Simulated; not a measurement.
According to plane-wave PAW PBE, InSb in the zinc blende structure (F-43m) relaxes to a = 6.635 Å. Sb has 4 nearest neighbours from 2.87 Å (tetrahedral); In has 4 nearest neighbours from 2.87 Å (tetrahedral). Against the elements it lies at -0.13 eV/atom, with no fitted shifts.

Electronic character: no gap, with almost no states at the Fermi level (zero-gap or semimetallic).

The bulk modulus is 36.7 GPa.

Measured, for comparison: gap (eV) 0.26 [E0, Γ; static lattice; as given in arXiv:2302.06325] against 0.00 (no spin–orbit coupling); a (Å) 6.468 [static lattice; 0 K; as given in Daniel Mejia-Rodriguez, S. B. Trickey, Physical review. B. (2018), arXiv:1807.09216] against 6.635; B₀ (GPa) 46.1 [static lattice; 0 K; as given in Daniel Mejia-Rodriguez, S. B. Trickey, Physical review. B. (2018), arXiv:1807.09216] against 36.7. The calculation is for a static lattice.

The cell was relaxed with PBE under the symmetry of its start. The references are the lowest solids computed at this level, not always the standard phases. Spin–orbit coupling is left out wherever it is not named.

Potentials: the later of the program's two PAW sets.
